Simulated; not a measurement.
In r²SCAN (plane waves, PAW), Rh in the fcc (Cu type) structure (Fm-3m) relaxes to a = 3.800 Å. Rh has 12 nearest neighbours from 2.69 Å (cuboctahedral).

Electronic character: metallic (no gap).

Measured, for comparison: a (Å) 3.794 [static lattice; 0 K; as given in Daniel Mejia-Rodriguez, S. B. Trickey, Physical review. B. (2018), arXiv:1807.09216] against 3.800. The calculation is for a static lattice.

The cell was relaxed with r²SCAN under the symmetry of its start. The run is not spin-polarised. Spin–orbit coupling is left out wherever it is not named.

Potentials: the later of the program's two PAW sets.
